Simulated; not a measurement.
We consider B20 (FeSi-type) FeSi, described by PBE (plane waves, PAW).

Numerical settings: plane-wave cutoff 520 eV, 8×8×8 k mesh, no spin polarisation, scalar-relativistic PAW data made under PBE.

Cell (measured lattice):

```cif
data_Fe4Si4
_chemical_formula_sum 'Fe4 Si4'
_space_group_name_H-M_alt 'P213'
_space_group_IT_number 198
_space_group_name_Hall 'P 2ac 2ab 3'
_cell_length_a 4.48688
_cell_length_b 4.48688
_cell_length_c 4.48688
_cell_angle_alpha 90.000
_cell_angle_beta 90.000
_cell_angle_gamma 90.000
loop_
_atom_site_label
_atom_site_type_symbol
_atom_site_symmetry_multiplicity
_atom_site_Wyckoff_symbol
_atom_site_fract_x
_atom_site_fract_y
_atom_site_fract_z
_atom_site_occupancy
Fe1 Fe 4 a 0.13470 0.13470 0.13470 1
Si1 Si 4 a 0.84014 0.84014 0.84014 1
```

**Question.** Estimate the Poisson ratio, Young modulus, elastic constant C12, elastic constant C11 and elastic constant C44 that the calculation returns.

**Answer.** 
- Poisson ratio: 0.223
- Young modulus: 318 GPa
- elastic constant C12: 117 GPa
- elastic constant C11: 339 GPa
- elastic constant C44: 145 GPa

Measured, for comparison: elastic constant C12 113 GPa, elastic constant C11 317 GPa, elastic constant C44 125 GPa (temperature not stated, no zero-point or thermal correction; as tabulated in S\"ule et al. (2014), arXiv:1401.1310). Computed (rounded) less measured: elastic constant C12 +4 %, elastic constant C11 +7 %, elastic constant C44 +16 %.

Note: the cell was held at the measured lattice, not relaxed under PBE. PBE prefers a smaller cell, so this one is under about 5.3 GPa of tension, a stretch that as a rule softens the elastic constants.

Elastic constants are with the ions relaxed.

Computed values are for the static lattice.
